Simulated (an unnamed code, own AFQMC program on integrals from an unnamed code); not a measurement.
**H2O (singlet): AFQMC on the coupled-cluster ladder, aug-cc-pVDZ**

Aim: compute H2O (singlet) with auxiliary-field quantum Monte Carlo on the same integrals as coupled cluster, and set the energies side by side.

Program: unnamed code, Gaussian basis, and an in-house AFQMC program on its integrals; all values are calculated. Level of theory: aug-cc-pVDZ, frozen cores. These are calculated values, not measurements.

Plan: PBE (unrestricted); r2SCAN (unrestricted); CCSD(T) on RHF; PBE0 (unrestricted); B3LYP (unrestricted); CCSDT(Q) on RHF; wB97M-V (unrestricted); B2PLYP (unrestricted); CCSDTQ on RHF; CCSD(T) on RHF; CCSD(T) on RHF; PBE (unrestricted); r2SCAN (unrestricted); PBE0 (unrestricted); B3LYP (unrestricted); wB97M-V (unrestricted); B2PLYP (unrestricted); Phaseless AFQMC, CISD trial on RHF; Free-projection AFQMC, CISD trial on RHF; UHF.

## 1. The geometry

The geometry is a PBE0/def2-TZVPD stationary point (not a proven minimum) of the parent state, kept for this charge and spin.

3 atoms, charge 0, spin multiplicity 1.

Atoms are counted from 1 here; the program's logs count them from 0.

Bond lengths: O1–H2 0.977 Å, O1–H3 0.977 Å. Angles: H2–O1–H3 101.6°.

## 2. PBE (unrestricted)

The input, in.yaml:

```yaml
crystal:
  periodic: [false, false, false]
  atoms:
    - {symbol: O, position_ang: [0.000000, -0.069082, 0.000000]}
    - {symbol: H, position_ang: [0.000000, 0.548282, 0.757588]}
    - {symbol: H, position_ang: [0.000000, 0.548282, -0.757588]}
basis:
  gaussian: {orbitals: aug-cc-pVDZ}
magnetization: {spin_polarized: true, initial_magnetization: 0}
hamiltonian: {xc: {name: PBE}}
output: {orbitals: {seedname: orbitals}}
```

Run with:

```bash
dft run in.yaml --threads 1 --pin off --events-out ev --progress --plain --max-ram 5632MiB --backend cpu
```

Output:

```text
Functional definition: PBE
  name "PBE"
  cite "Perdew, Burke & Ernzerhof, Phys. Rev. Lett. 77, 3865 (1996) doi:10.1103/PhysRevLett.77.3865"
  parent pbe
  parameter kappa = 0.804
  parameter beta = 0.06672455060314922
  exchange = pbe_x(kappa = kappa, mu = beta*pi^2/3)
  correlation = pbe_c(beta = beta)
307 factors; their error is unknown
mean field evaluation 1: about -2072.2902 eV, gradient 4.0e1 eV
mean field evaluation 2: about -2044.2987 eV, gradient 9.0e1 eV
mean field evaluation 4: about -2077.8461 eV, gradient 6.7e-1 eV
mean field evaluation 8: about -2077.8412 eV, gradient 3.4e-2 eV
mean field -2077.84122083 eV, -76.3592564540 hartree, gradient 6.9e-5 eV, S^2 0.000000; 0 other end points of the search recorded, 0 dependent functions left out
reference -2077.84125667 eV, -76.3592577711 hartree; 5, 5 occupied and 36, 36 virtual orbitals, 307 factors
Total energy: -2077.84125667 eV, -76.3592577711 hartree
```

Run time: 0.4 s. Hardware: 1 thread of AMD EPYC 7R13 (Zen 3), shared host.

From the report: ⟨S²⟩ of the determinant 0.000 (pure singlet: 0.00).

## 3. r2SCAN (unrestricted)

in.yaml: that of step 2 with these lines changed.

```diff
@@ -9,3 +9,2 @@
 magnetization: {spin_polarized: true, initial_magnetization: 0}
-hamiltonian: {xc: {name: PBE}}
-output: {orbitals: {seedname: orbitals}}
+hamiltonian: {xc: {name: r2SCAN}}
```

Launched as before.

Output:

```text
Functional definition: r2SCAN
  name "r2SCAN"
  cite "Furness, Kaplan, Ning, Perdew & Sun, J. Phys. Chem. Lett. 11, 8208 (2020) doi:10.1021/acs.jpclett.0c02405"
  cite "Furness, Kaplan, Ning, Perdew & Sun, J. Phys. Chem. Lett. 11, 9248 (2020) doi:10.1021/acs.jpclett.0c03077"
  parent r2scan
  parameter k0 = 0.174
  parameter k1 = 0.065
  parameter a1 = 4.9479
  exchange = r2scan_x(k0 = k0, k1 = k1, a1 = a1)
  correlation = r2scan_c
307 factors; their error is unknown
mean field evaluation 1: about -2074.2291 eV, gradient 3.7e1 eV
mean field evaluation 2: about -2060.5354 eV, gradient 6.9e1 eV
mean field evaluation 4: about -2078.9893 eV, gradient 4.4e-1 eV
mean field evaluation 8: about -2078.9851 eV, gradient 3.3e-2 eV
mean field -2078.98515018 eV, -76.4012950822 hartree, gradient 4.8e-5 eV, S^2 0.000000; 0 other end points of the search recorded, 0 dependent functions left out
reference -2078.98516420 eV, -76.4012955975 hartree; 5, 5 occupied and 36, 36 virtual orbitals, 307 factors
Total energy: -2078.98516420 eV, -76.4012955975 hartree
```

Run time: 0.7 s. Hardware: 1 thread of AMD EPYC 7R13 (Zen 3), shared host.

From the report: ⟨S²⟩ of the determinant 0.000 (pure singlet: 0.00).

## 4. CCSD(T) on RHF

in.yaml: that of step 3 with these lines changed.

```diff
@@ -8,3 +8,3 @@
   gaussian: {orbitals: aug-cc-pVDZ}
-magnetization: {spin_polarized: true, initial_magnetization: 0}
-hamiltonian: {xc: {name: r2SCAN}}
+magnetization: {spin_polarized: false}
+correlation: {method: ccsd_t, electrons: outside_noble_gas, hamiltonian_folder: ham}
```

Run with:

```bash
dft run in.yaml --threads 1 --pin off --events-out ev --progress --plain --max-ram 16896MiB --backend cuda --devices 0, --max-vram 18GiB
```

Output (excerpt; [...] marks lines left out):

```text
Functional definition: HF
  name "HF"
  cite "Fock, Z. Phys. 61, 126 (1930) doi:10.1007/BF01340294"
  parent pbe
[...]
385 factors; integrals over basis functions are off by at most 8.1e-4 eV
[...]
mean field -2069.13414786 eV, -76.0392774242 hartree, gradient 1.5e-6 eV, S^2 0.000000; 0 other end points of the search recorded, 0 dependent functions left out
1 core orbitals not correlated: weight in the atoms' cores, before any rotation towards them, 1.000 or more for the frozen orbitals, at most 0.000 for the correlated occupied ones
reference -2069.13414786 eV, -76.0392774242 hartree; 4, 4 occupied and 36, 36 virtual orbitals, 385 factors
second order -6.02258839 eV of doubles, -0.00000000 eV of singles
cycle   1  -6.07058516 eV  change   -4.8e-2 eV  update   5.3e-2
[...]
cycle   9  -6.23025749 eV  change    1.2e-7 eV  update   3.6e-6
perturbative correction -0.14629326 eV, -0.0053761782 hartree
Total energy: -2075.51069861 eV, -76.2736113422 hartree
```

Run time: 1.4 s. Hardware: 1 × NVIDIA H100 80GB HBM3 with 1 thread of AMD EPYC 7R13 (Zen 3), shared host.

From the report: correlation -6.3766 eV; T1 0.013; largest double amplitude 0.04.

This run also writes the integrals to the folder ham.

## 5. PBE0 (unrestricted)

in.yaml: that of step 4 with these lines changed.

```diff
@@ -8,3 +8,4 @@
   gaussian: {orbitals: aug-cc-pVDZ}
-magnetization: {spin_polarized: false}
-correlation: {method: ccsd_t, electrons: outside_noble_gas, hamiltonian_folder: ham}
+magnetization: {spin_polarized: true, initial_magnetization: 0}
+hamiltonian: {xc: {name: PBE0}}
+output: {orbitals: {seedname: orbitals}}
```

Run with:

```bash
dft run in.yaml --threads 1 --pin off --events-out ev --progress --plain --max-ram 5632MiB --backend cpu
```

Output:

```text
Functional definition: PBE0
  name "PBE0"
  cite "Adamo & Barone, J. Chem. Phys. 110, 6158 (1999) doi:10.1063/1.478522"
  cite "Perdew, Burke & Ernzerhof, Phys. Rev. Lett. 77, 3865 (1996) doi:10.1103/PhysRevLett.77.3865"
  parent pbe
  parameter a = 0.25
  parameter kappa = 0.804
  parameter beta = 0.06672455060314922
  exchange = (1 - a)*pbe_x(kappa = kappa, mu = beta*pi^2/3) + a*exact_x
  correlation = pbe_c(beta = beta)
318 factors; their error is unknown
mean field evaluation 1: about -2073.8209 eV, gradient 3.4e1 eV
mean field evaluation 2: about -2066.5151 eV, gradient 5.5e1 eV
mean field evaluation 4: about -2077.8367 eV, gradient 1.4e-1 eV
mean field evaluation 8: about -2077.8438 eV, gradient 4.5e-2 eV
mean field -2077.84381973 eV, -76.3593519618 hartree, gradient 5.3e-5 eV, S^2 0.000000; 0 other end points of the search recorded, 0 dependent functions left out
reference -2077.84384576 eV, -76.3593529186 hartree; 5, 5 occupied and 36, 36 virtual orbitals, 318 factors
Total energy: -2077.84384576 eV, -76.3593529186 hartree
```

Run time: 0.39 s. Hardware: 1 thread of AMD EPYC 7R13 (Zen 3), shared host.

From the report: ⟨S²⟩ of the determinant 0.000 (pure singlet: 0.00).

## 6. B3LYP (unrestricted)

in.yaml: that of step 5 with these lines changed.

```diff
@@ -9,3 +9,2 @@
 magnetization: {spin_polarized: true, initial_magnetization: 0}
-hamiltonian: {xc: {name: PBE0}}
-output: {orbitals: {seedname: orbitals}}
+hamiltonian: {xc: {name: B3LYP}}
```

Launched as before.

Output:

```text
Functional definition: B3LYP
  name "B3LYP"
  cite "Stephens, Devlin, Chabalowski & Frisch, J. Phys. Chem. 98, 11623 (1994) doi:10.1021/j100096a001"
  cite "Becke, Phys. Rev. A 38, 3098 (1988) doi:10.1103/PhysRevA.38.3098"
  cite "Lee, Yang & Parr, Phys. Rev. B 37, 785 (1988) doi:10.1103/PhysRevB.37.785"
  cite "Vosko, Wilk & Nusair, Can. J. Phys. 58, 1200 (1980) doi:10.1139/p80-159"
  parameter a0 = 0.2
  parameter ax = 0.72
  parameter ac = 0.81
  exchange = (1 - a0 - ax)*slater_x + ax*b88_x + a0*exact_x
  correlation = (1 - ac)*vwn_rpa_c + ac*lyp_c
307 factors; their error is unknown
mean field evaluation 1: about -2075.4981 eV, gradient 3.7e1 eV
mean field evaluation 2: about -2063.5190 eV, gradient 6.6e1 eV
mean field evaluation 4: about -2080.1478 eV, gradient 2.2e-1 eV
mean field evaluation 8: about -2080.1525 eV, gradient 5.3e-4 eV
mean field -2080.15250073 eV, -76.4441944237 hartree, gradient 6.1e-5 eV, S^2 0.000000; 0 other end points of the search recorded, 0 dependent functions left out
reference -2080.15268587 eV, -76.4442012276 hartree; 5, 5 occupied and 36, 36 virtual orbitals, 307 factors
Total energy: -2080.15268587 eV, -76.4442012276 hartree
```

Run time: 0.42 s. Hardware: 1 thread of AMD EPYC 7R13 (Zen 3), shared host.

From the report: ⟨S²⟩ of the determinant 0.000 (pure singlet: 0.00).

## 7. CCSDT(Q) on RHF

in.yaml: that of step 6 with these lines changed.

```diff
@@ -8,3 +8,3 @@
   gaussian: {orbitals: aug-cc-pVDZ}
-magnetization: {spin_polarized: true, initial_magnetization: 0}
-hamiltonian: {xc: {name: B3LYP}}
+magnetization: {spin_polarized: false}
+correlation: {method: ccsdt_q, electrons: outside_noble_gas}
```

Run with:

```bash
dft run in.yaml --threads 1 --pin off --events-out ev --progress --plain --max-ram 16896MiB --backend cuda --devices 0, --max-vram 18GiB
```

Output (excerpt; [...] marks lines left out):

```text
Functional definition: HF
  name "HF"
  cite "Fock, Z. Phys. 61, 126 (1930) doi:10.1007/BF01340294"
  parent pbe
[...]
657 factors; integrals over basis functions are off by at most 2.3e-7 eV
[...]
mean field -2069.13415204 eV, -76.0392775780 hartree, gradient 8.5e-7 eV, S^2 0.000000; 0 other end points of the search recorded, 0 dependent functions left out
1 core orbitals not correlated: weight in the atoms' cores, before any rotation towards them, 1.000 or more for the frozen orbitals, at most 0.000 for the correlated occupied ones
reference -2069.13415204 eV, -76.0392775780 hartree; 4, 4 occupied and 36, 36 virtual orbitals, 657 factors
second order -6.02260493 eV of doubles, -0.00000000 eV of singles
cycle   1  -6.07058693 eV  change   -4.8e-2 eV  update   6.2e-2
[...]
cycle  13  -6.38306990 eV  change    5.0e-7 eV  update   4.3e-7
perturbative correction -0.01461186 eV, -0.0005369760 hartree
Total energy: -2075.53183380 eV, -76.2743880462 hartree
```

Run time: 1.7 s. Hardware: 1 × NVIDIA H100 80GB HBM3 with 1 thread of AMD EPYC 7R13 (Zen 3), shared host.

From the report: correlation -6.3977 eV; T1 0.011; largest double amplitude 0.04.

## 8. wB97M-V (unrestricted)

in.yaml: that of step 7 with these lines changed.

```diff
@@ -8,3 +8,4 @@
   gaussian: {orbitals: aug-cc-pVDZ}
-magnetization: {spin_polarized: false}
-correlation: {method: ccsdt_q, electrons: outside_noble_gas}
+magnetization: {spin_polarized: true, initial_magnetization: 0}
+hamiltonian: {xc: {name: wB97M-V}}
+output: {orbitals: {seedname: orbitals}}
```

Run with:

```bash
dft run in.yaml --threads 1 --pin off --events-out ev --progress --plain --max-ram 5632MiB --backend cpu
```

Output (excerpt; [...] marks lines left out):

```text
Functional definition: wB97M-V
  name "wB97M-V"
  cite "Mardirossian & Head-Gordon, J. Chem. Phys. 144, 214110 (2016) doi:10.1063/1.4952647"
  cite "Becke, J. Chem. Phys. 107, 8554 (1997) doi:10.1063/1.475007"
  cite "Vydrov & Van Voorhis, J. Chem. Phys. 133, 244103 (2010) doi:10.1063/1.3521275"
  # Of w^i u^j: cxij and so on, Table III.
[...]
  gx(w, u) = 1 - cx + cx01*u + cx10*w
  gss(w, u) = css00 + css04*u^4 + css10*w + css20*w^2 + css43*w^4*u^3
  gos(w, u) = cos00 + cos10*w + (cos20 + cos21*u)*w^2 + (cos60 + cos61*u)*w^6
[...]
      + integral(e_c_pw_mod_opposite_spin*gos(b97_w_opposite, b97_u_opposite)) + vv10(b, c)
307 factors; their error is unknown
135 factors; integrals over basis functions are off by at most 3.0e-6 eV
[...]
mean field -2079.28438634 eV, -76.4122918083 hartree, gradient 1.8e-5 eV, S^2 0.000000; 0 other end points of the search recorded, 0 dependent functions left out
reference -2079.28442761 eV, -76.4122933251 hartree; 5, 5 occupied and 36, 36 virtual orbitals, 307 factors
Total energy: -2079.28442761 eV, -76.4122933251 hartree
```

Wall time 1.2 s (1 thread of AMD EPYC 7R13 (Zen 3), shared host).

From the report: ⟨S²⟩ of the determinant 0.000 (pure singlet: 0.00).

## 9. B2PLYP (unrestricted)

in.yaml: that of step 8 with these lines changed.

```diff
@@ -9,3 +9,3 @@
 magnetization: {spin_polarized: true, initial_magnetization: 0}
-hamiltonian: {xc: {name: wB97M-V}}
-output: {orbitals: {seedname: orbitals}}
+hamiltonian: {xc: {name: B2PLYP}}
+correlation: {electrons: outside_noble_gas}
```

Launched as before.

Output (excerpt; [...] marks lines left out):

```text
Functional definition: B2PLYP
  name "B2PLYP"
  cite "Grimme, J. Chem. Phys. 124, 034108 (2006) doi:10.1063/1.2148954"
  cite "Becke, Phys. Rev. A 38, 3098 (1988) doi:10.1103/PhysRevA.38.3098"
  cite "Lee, Yang & Parr, Phys. Rev. B 37, 785 (1988) doi:10.1103/PhysRevB.37.785"
[...]
385 factors; integrals over basis functions are off by at most 8.1e-4 eV
[...]
mean field -2076.42532712 eV, -76.3072233200 hartree, gradient 2.9e-6 eV, S^2 0.000000; 0 other end points of the search recorded, 0 dependent functions left out
1 core orbitals not correlated: weight in the atoms' cores, before any rotation towards them, 1.000 or more for the frozen orbitals, at most 0.000 for the correlated occupied ones
reference -2076.42544138 eV, -76.3072275189 hartree; 4, 4 occupied and 36, 36 virtual orbitals, 385 factors
second order -7.26540026 eV of doubles, -0.00000000 eV of singles
Total energy: -2078.38709945 eV, -76.3793171233 hartree
```

Run time: 0.52 s. Hardware: 1 thread of AMD EPYC 7R13 (Zen 3), shared host.

From the report: ⟨S²⟩ of the determinant 0.000 (pure singlet: 0.00).

## 10. CCSDTQ on RHF

in.yaml: that of step 9 with these lines changed.

```diff
@@ -8,4 +8,3 @@
   gaussian: {orbitals: aug-cc-pVDZ}
-magnetization: {spin_polarized: true, initial_magnetization: 0}
-hamiltonian: {xc: {name: B2PLYP}}
-correlation: {electrons: outside_noble_gas}
+magnetization: {spin_polarized: false}
+correlation: {method: ccsdtq, electrons: outside_noble_gas}
```

Run with:

```bash
dft run in.yaml --threads 1 --pin off --events-out ev --progress --plain --max-ram 16896MiB --backend cuda --devices 0, --max-vram 18GiB
```

Output (excerpt; [...] marks lines left out):

```text
Functional definition: HF
  name "HF"
  cite "Fock, Z. Phys. 61, 126 (1930) doi:10.1007/BF01340294"
  parent pbe
[...]
657 factors; integrals over basis functions are off by at most 2.3e-7 eV
[...]
mean field -2069.13415204 eV, -76.0392775780 hartree, gradient 8.5e-7 eV, S^2 0.000000; 0 other end points of the search recorded, 0 dependent functions left out
1 core orbitals not correlated: weight in the atoms' cores, before any rotation towards them, 1.000 or more for the frozen orbitals, at most 0.000 for the correlated occupied ones
reference -2069.13415204 eV, -76.0392775780 hartree; 4, 4 occupied and 36, 36 virtual orbitals, 657 factors
second order -6.02260493 eV of doubles, -0.00000000 eV of singles
cycle   1  -6.07058693 eV  change   -4.8e-2 eV  update   6.2e-2
[...]
cycle  15  -6.39620559 eV  change    1.9e-7 eV  update   1.1e-7
Total energy: -2075.53035763 eV, -76.2743337978 hartree
```

It took 6.5 s on 1 × NVIDIA H100 80GB HBM3 with 1 thread of AMD EPYC 7R13 (Zen 3), shared host.

From the report: correlation -6.3962 eV; T1 0.011; largest double amplitude 0.04.

## 11. CCSD(T) on RHF

in.yaml: that of step 10 with these lines changed.

```diff
@@ -7,4 +7,4 @@
 basis:
-  gaussian: {orbitals: aug-cc-pVDZ}
+  gaussian: {orbitals: "def2-TZVPPD.json"}
 magnetization: {spin_polarized: false}
-correlation: {method: ccsdtq, electrons: outside_noble_gas}
+correlation: {method: ccsd_t, electrons: outside_noble_gas}
```

The command is unchanged.

Output (excerpt; [...] marks lines left out):

```text
Functional definition: HF
  name "HF"
  cite "Fock, Z. Phys. 61, 126 (1930) doi:10.1007/BF01340294"
  parent pbe
[...]
427 factors; integrals over basis functions are off by at most 1.2e-3 eV
[...]
mean field -2069.73757206 eV, -76.0614528545 hartree, gradient 1.6e-6 eV, S^2 0.000000; 0 other end points of the search recorded, 0 dependent functions left out
1 core orbitals not correlated: weight in the atoms' cores, before any rotation towards them, 1.000 or more for the frozen orbitals, at most 0.000 for the correlated occupied ones
reference -2069.73757206 eV, -76.0614528545 hartree; 4, 4 occupied and 69, 69 virtual orbitals, 427 factors
second order -7.21593474 eV of doubles, -0.00000000 eV of singles
cycle   1  -7.18455792 eV  change    3.1e-2 eV  update   4.9e-2
[...]
cycle   9  -7.35659417 eV  change    1.7e-6 eV  update   3.1e-6
perturbative correction -0.22540323 eV, -0.0082834158 hartree
Total energy: -2077.31956945 eV, -76.3400861196 hartree
```

Run time: 2 s. Hardware: 1 × NVIDIA H100 80GB HBM3 with 1 thread of AMD EPYC 7R13 (Zen 3), shared host.

From the report: correlation -7.5820 eV; T1 0.010; largest double amplitude 0.03.

## 12. CCSD(T) on RHF

in.yaml: that of step 11 with these lines changed.

```diff
@@ -7,3 +7,3 @@
 basis:
-  gaussian: {orbitals: "def2-TZVPPD.json"}
+  gaussian: {orbitals: "def2-QZVPPD.json"}
 magnetization: {spin_polarized: false}
```

Same command.

Output (excerpt; [...] marks lines left out):

```text
Functional definition: HF
  name "HF"
  cite "Fock, Z. Phys. 61, 126 (1930) doi:10.1007/BF01340294"
  parent pbe
[...]
775 factors; integrals over basis functions are off by at most 4.2e-4 eV
[...]
mean field -2069.82395833 eV, -76.0646274916 hartree, gradient 1.6e-6 eV, S^2 0.000000; 0 other end points of the search recorded, 0 dependent functions left out
1 core orbitals not correlated: weight in the atoms' cores, before any rotation towards them, 1.000 or more for the frozen orbitals, at most 0.000 for the correlated occupied ones
reference -2069.82395833 eV, -76.0646274916 hartree; 4, 4 occupied and 127, 127 virtual orbitals, 775 factors
second order -7.75238861 eV of doubles, -0.00000000 eV of singles
cycle   1  -7.64553449 eV  change    1.1e-1 eV  update   4.8e-2
[...]
cycle   9  -7.82245841 eV  change    9.0e-7 eV  update   3.2e-6
perturbative correction -0.25672124 eV, -0.0094343315 hartree
Total energy: -2077.90313797 eV, -76.3615318672 hartree
```

Wall time 2.4 s (1 × NVIDIA H100 80GB HBM3 with 1 thread of AMD EPYC 7R13 (Zen 3), shared host).

From the report: correlation -8.0792 eV; T1 0.010; largest double amplitude 0.02.

## 13. PBE (unrestricted)

The input, in.yaml:

```yaml
crystal:
  periodic: [false, false, false]
  atoms:
    - {symbol: O, position_ang: [0.000000, -0.069082, 0.000000]}
    - {symbol: H, position_ang: [0.000000, 0.548282, 0.757588]}
    - {symbol: H, position_ang: [0.000000, 0.548282, -0.757588]}
basis:
  gaussian: {orbitals: def2-TZVPD}
magnetization: {spin_polarized: true, initial_magnetization: 0}
hamiltonian: {xc: {name: PBE}}
output: {orbitals: {seedname: orbitals}}
```

Run with:

```bash
dft run in.yaml --threads 1 --pin off --events-out ev --progress --plain --max-ram 5632MiB --backend cpu
```

Output:

```text
Functional definition: PBE
  name "PBE"
  cite "Perdew, Burke & Ernzerhof, Phys. Rev. Lett. 77, 3865 (1996) doi:10.1103/PhysRevLett.77.3865"
  parent pbe
  parameter kappa = 0.804
  parameter beta = 0.06672455060314922
  exchange = pbe_x(kappa = kappa, mu = beta*pi^2/3)
  correlation = pbe_c(beta = beta)
286 factors; their error is unknown
mean field evaluation 1: about -2072.8957 eV, gradient 4.2e1 eV
mean field evaluation 2: about -2042.9158 eV, gradient 9.4e1 eV
mean field evaluation 4: about -2078.4388 eV, gradient 8.2e-1 eV
mean field evaluation 8: about -2078.4352 eV, gradient 2.1e-1 eV
mean field -2078.43528886 eV, -76.3810880516 hartree, gradient 2.6e-5 eV, S^2 0.000000; 0 other end points of the search recorded, 0 dependent functions left out
reference -2078.43532934 eV, -76.3810895393 hartree; 5, 5 occupied and 53, 53 virtual orbitals, 286 factors
Total energy: -2078.43532934 eV, -76.3810895393 hartree
```

Run time: 0.42 s. Hardware: 1 thread of AMD EPYC 7R13 (Zen 3), shared host.

From the report: ⟨S²⟩ of the determinant 0.000 (pure singlet: 0.00).

## 14. r2SCAN (unrestricted)

in.yaml: that of step 13 with these lines changed.

```diff
@@ -9,3 +9,2 @@
 magnetization: {spin_polarized: true, initial_magnetization: 0}
-hamiltonian: {xc: {name: PBE}}
-output: {orbitals: {seedname: orbitals}}
+hamiltonian: {xc: {name: r2SCAN}}
```

Same command.

Output:

```text
Functional definition: r2SCAN
  name "r2SCAN"
  cite "Furness, Kaplan, Ning, Perdew & Sun, J. Phys. Chem. Lett. 11, 8208 (2020) doi:10.1021/acs.jpclett.0c02405"
  cite "Furness, Kaplan, Ning, Perdew & Sun, J. Phys. Chem. Lett. 11, 9248 (2020) doi:10.1021/acs.jpclett.0c03077"
  parent r2scan
  parameter k0 = 0.174
  parameter k1 = 0.065
  parameter a1 = 4.9479
  exchange = r2scan_x(k0 = k0, k1 = k1, a1 = a1)
  correlation = r2scan_c
286 factors; their error is unknown
mean field evaluation 1: about -2074.8464 eV, gradient 3.9e1 eV
mean field evaluation 2: about -2060.3180 eV, gradient 7.2e1 eV
mean field evaluation 4: about -2079.5666 eV, gradient 6.2e-1 eV
mean field evaluation 8: about -2079.5618 eV, gradient 2.1e-1 eV
mean field -2079.56190371 eV, -76.4224903836 hartree, gradient 1.2e-5 eV, S^2 0.000000; 0 other end points of the search recorded, 0 dependent functions left out
reference -2079.56192172 eV, -76.4224910453 hartree; 5, 5 occupied and 53, 53 virtual orbitals, 286 factors
Total energy: -2079.56192172 eV, -76.4224910453 hartree
```

It took 0.76 s on 1 thread of AMD EPYC 7R13 (Zen 3), shared host.

From the report: ⟨S²⟩ of the determinant 0.000 (pure singlet: 0.00).

(Part 1 of 2 ends here.)
